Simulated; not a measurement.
CsI (CsCl type, Pm-3m) is relaxed with LDA in a plane-wave PAW code. What lattice parameters of the conventional cell result?

a = 4.401 Å.

Is it a metal or does it have a gap at this level?

A gap of 3.80 eV, indirect.

Measured, for comparison: gap (eV) 6.20 [temperature not stated; as given in arXiv:cond-mat/9809176] against 3.80 (no spin–orbit coupling). The calculation is for a static lattice.

The cell was relaxed with LDA under the symmetry of its start. Scalar-relativistic: spin–orbit coupling is off unless named, which matters more the heavier the elements.

Potentials: the later of the program's two PAW sets.
